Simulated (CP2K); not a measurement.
**PF3 (phosphorus trifluoride): PBE0/6-311+G(d,p)**

Aim: the energy change on altering one bond length of PF3 (phosphorus trifluoride) at PBE0/6-311+G**, from 2 runs. 

The results are computed with CP2K 2026.2.

**The experiment to reproduce.**

From NIST CCCBDB, for the gas: dipole moment 1.03 D.

The results are compared with them further down.

## Step 1: Starting point

PF3: 4 atoms, total charge 0, spin state singlet. As SMILES, `FP(F)F`. The coordinates come from a PBE0-D4/def2-TZVP relaxation.

Bond lengths: F1–P2 1.572 Å, P2–F3 1.572 Å, P2–F4 1.572 Å. Angles: F1–P2–F3 97.6°, F1–P2–F4 97.6°, F3–P2–F4 97.6°.

## Step 2: A single-point energy at PBE0/6-311+G(d,p)

molecule.xyz reads:

```xyz
4

F      0.834400    -0.663200     0.874500
P     -0.297500     0.314600     0.392300
F     -1.061900    -0.696500    -0.536900
F      0.525000     1.045200    -0.730000
```

qs.inp reads:

```
&FORCE_EVAL
   METHOD QS
   &DFT
      BASIS_SET_FILE_NAME ./6_311pgss.basis
      POTENTIAL_FILE_NAME POTENTIAL
      &QS
         METHOD GAPW
         EPS_DEFAULT 1.0E-10
      &END QS
      &MGRID
         CUTOFF 280
         REL_CUTOFF 50
         NGRIDS 4
      &END MGRID
      &POISSON
         PERIODIC NONE
         POISSON_SOLVER WAVELET
      &END POISSON
      &SCF
         SCF_GUESS ATOMIC
         EPS_SCF 1.0E-07
         MAX_SCF 100
         ADDED_MOS 10
         &DIAGONALIZATION
            ALGORITHM STANDARD
         &END DIAGONALIZATION
         &MIXING
            METHOD DIRECT_P_MIXING
            ALPHA 0.4
         &END MIXING
      &END SCF
      &XC
         &XC_FUNCTIONAL
            &HYB_GGA_XC_PBEH
            &END HYB_GGA_XC_PBEH
         &END XC_FUNCTIONAL
         &HF
            FRACTION 0.25
            &SCREENING
               EPS_SCHWARZ 1.0E-10
            &END SCREENING
            &MEMORY
               MAX_MEMORY 1050
            &END MEMORY
         &END HF
      &END XC
      &PRINT
         &MOMENTS
            PERIODIC F
            REFERENCE COM
            MAX_MOMENT 1
         &END MOMENTS
         &MO ON
            ENERGIES T
            OCCUPATION_NUMBERS T
            NDIGITS 6
            &EACH
               QS_SCF 0
            &END EACH
            ADD_LAST NUMERIC
         &END MO
         &LOWDIN ON
         &END LOWDIN
         &HIRSHFELD OFF
         &END HIRSHFELD
         &MO_MOLDEN ON
            NDIGITS 8
         &END MO_MOLDEN
      &END PRINT
   &END DFT
   &SUBSYS
      &CELL
         ABC 13.5 13.5 13.5
         PERIODIC NONE
      &END CELL
      &TOPOLOGY
         COORD_FILE_NAME molecule.xyz
         COORD_FILE_FORMAT XYZ
         &CENTER_COORDINATES
         &END CENTER_COORDINATES
      &END TOPOLOGY
      &KIND F
         BASIS_SET 6-311pGss
         POTENTIAL ALL
         LEBEDEV_GRID 194
         RADIAL_GRID 100
      &END KIND
      &KIND P
         BASIS_SET 6-311pGss
         POTENTIAL ALL
         LEBEDEV_GRID 194
         RADIAL_GRID 100
      &END KIND
   &END SUBSYS
&END FORCE_EVAL
&GLOBAL
   PROJECT_NAME qs
   RUN_TYPE ENERGY
   PRINT_LEVEL MEDIUM
&END GLOBAL
```

Run with:

```bash
$ OMP_NUM_THREADS=1 cp2k.psmp qs.inp > qs.out
```

The program printed (excerpt; [...] marks lines left out):

```text
CP2K| version string:                                       CP2K version 2026.2
[...]
 GLOBAL| Method name                                                        CP2K
[...]
 GLOBAL| Run type                                                         ENERGY
[...]
 DFT| Spin restricted Kohn-Sham (RKS) calculation                            RKS
 DFT| Multiplicity                                                             1
[...]
 DFT| Charge                                                                   0
[...]
 FUNCTIONAL| HYB_GGA_XC_PBEH:
[...]
 QS| Method:                                                                GAPW
[...]
 QS| Density cutoff [a.u.]:                                                140.0
[...]
 QS| Relative density cutoff [a.u.]:                                        25.0
[...]
                             - Atoms:                                          4
[...]
                             - Spherical basis functions:                     96
[...]
 Number of electrons:                                                         42
[...]
     1 P_Mix/Diag. 0.40E+00   18.8     1.17691663      -641.1752505263 -6.41E+02
[...]
    14 DIIS/Diag.  0.24E-07    3.4     0.00000005      -640.6521973519  1.14E-13
  *** SCF run converged in    14 steps ***
[...]
  Overlap energy of the core charge distribution:               0.00000010096508
  Self energy of the core charge distribution:               -461.29790893607498
  Core Hamiltonian energy:                                   -207.45976458273341
  Hartree energy:                                              63.19409560950930
  Exchange-correlation energy:                                -12.52159998650340
  Hartree-Fock Exchange energy:                               -13.22280068082241
[...]
                     Mulliken Population Analysis
 #  Atom  Element  Kind  Atomic population                           Net charge
       1     F        1          9.208727                             -0.208727
       2     P        2         14.373765                              0.626235
       3     F        1          9.208783                             -0.208783
       4     F        1          9.208725                             -0.208725
 # Total charge                             42.000000                 -0.000000
[...]
  Dipole moment [Debye]
    X= -0.6820261E+00 Y=  0.7215854E+00 Z=  0.8999060E+00  Total=      1.3400283
 ENERGY| Total FORCE_EVAL ( QS ) energy [hartree]           -640.652197351919767
[...]
```

It took 65 s on 1 thread of Arm Neoverse V1, shared host; peak memory 1 GiB.

## Step 3: The distorted shape

gas.inp reads:

```
&global
 project_name gas
 run_type ENERGY
 print_level MEDIUM
&end

&force_eval
 method QS
 &dft
  basis_set_file_name ./6_311pgss.basis
  potential_file_name POTENTIAL
  charge 0
  multiplicity 1
  &qs
   method GAPW
   eps_default 1.0E-10
  &end
  &mgrid
   cutoff 280
   rel_cutoff 50
   ngrids 4
  &end
  &poisson
   periodic NONE
   poisson_solver WAVELET
  &end
  &scf
   scf_guess ATOMIC
   eps_scf 1.0E-07
   max_scf 150
   added_mos 3
   &diagonalization
    algorithm STANDARD
   &end
   &mixing
    method DIRECT_P_MIXING
    alpha 0.4
   &end
  &end
  &xc
   &xc_functional
    &hyb_gga_xc_pbeh
    &end
   &end
   &hf
    fraction 0.25
    &screening
     eps_schwarz 1.0E-10
     screen_on_initial_p F
    &end
    &interaction_potential
     potential_type COULOMB
    &end
    &memory
     max_memory 1050
    &end
   &end
  &end
  &print
   &moments
    periodic F
    reference COM
    max_moment 1
   &end
   &mo ON
    energies T
    occupation_numbers T
    ndigits 6
    &each
     qs_scf 0
    &end
    add_last NUMERIC
   &end
   &lowdin ON
   &end
   &hirshfeld OFF
   &end
   &mo_molden ON
    ndigits 8
   &end
  &end
 &end
 &subsys
  &cell
   abc [angstrom] 13.8 13.8 13.8
   periodic NONE
  &end
  &coord
   F      0.423128    -1.028519     1.435680
   P     -0.708772    -0.050719     0.953480
   F     -1.473172    -1.061819     0.024280
   F      0.525000     1.045200    -0.730000
  &end
  &topology
   &center_coordinates
   &end
  &end
  &kind F
   basis_set 6-311pGss
   potential ALL
   lebedev_grid 194
   radial_grid 100
  &end
  &kind P
   basis_set 6-311pGss
   potential ALL
   lebedev_grid 194
   radial_grid 100
  &end
 &end
&end
```

Run with:

```bash
$ OMP_NUM_THREADS=1 cp2k.psmp -i gas.inp > gas.out 2>&1
```

The program printed (excerpt; [...] marks lines left out):

```text
CP2K| version string:                                       CP2K version 2026.2
[...]
 GLOBAL| Method name                                                        CP2K
[...]
 GLOBAL| Run type                                                         ENERGY
[...]
 DFT| Spin restricted Kohn-Sham (RKS) calculation                            RKS
 DFT| Multiplicity                                                             1
[...]
 DFT| Charge                                                                   0
[...]
 FUNCTIONAL| HYB_GGA_XC_PBEH:
[...]
 QS| Method:                                                                GAPW
[...]
 QS| Density cutoff [a.u.]:                                                140.0
[...]
 QS| Relative density cutoff [a.u.]:                                        25.0
[...]
                             - Atoms:                                          4
[...]
                             - Spherical basis functions:                     96
[...]
 Number of electrons:                                                         42
[...]
     1 P_Mix/Diag. 0.40E+00   19.4     0.84810083      -640.7345058767 -6.41E+02
[...]
    16 DIIS/Diag.  0.88E-07    3.7     0.00000005      -640.5547373196  1.14E-13
  *** SCF run converged in    16 steps ***
[...]
  Overlap energy of the core charge distribution:               0.00000006729461
  Self energy of the core charge distribution:               -461.29790893607498
  Core Hamiltonian energy:                                   -208.02020893502825
  Hartree energy:                                              63.62336523850752
  Exchange-correlation energy:                                -12.38204295683177
  Hartree-Fock Exchange energy:                               -13.16114949897261
[...]
                     Mulliken Population Analysis
 #  Atom  Element  Kind  Atomic population                           Net charge
       1     F        1          9.111371                             -0.111371
       2     P        2         14.282495                              0.717505
       3     F        1          9.111439                             -0.111439
       4     F        1          9.494695                             -0.494695
 # Total charge                             42.000000                 -0.000000
[...]
 ENERGY| Total FORCE_EVAL ( QS ) energy [hartree]           -640.554737319589663
[...]
```

It took 80 s on 1 thread of Arm Neoverse V1, shared host; peak memory 1.2 GiB.

## Step 4: Outcome

At PBE0/6-311+G**:

```
                                                         quantity          value
                                        first shape: total energy  -640.65220 Eh
                                       first shape: dipole moment         1.34 D
                                         first shape: HOMO energy       -9.49 eV
                                         first shape: LUMO energy       -0.59 eV
                                       first shape: HOMO–LUMO gap        8.90 eV
                                    distorted shape: total energy  -640.55474 Eh
                                   distorted shape: dipole moment         5.04 D
                                     distorted shape: HOMO energy       -9.44 eV
                                     distorted shape: LUMO energy       -4.15 eV
                                   distorted shape: HOMO–LUMO gap        5.30 eV
energy change with the P2–F4 bond stretched from 1.572 to 2.357 Å       2.652 eV
```

**Reading.** With the P2–F4 bond stretched from 1.572 to 2.357 Å the energy rises by 2.65 eV (256 kJ/mol). The first shape isn't relaxed at this level, so the change isn't measured from a minimum. Experiment gives 1.03 D for the dipole moment (NIST CCCBDB), so the computed value is 0.31 D (30 %) too high.
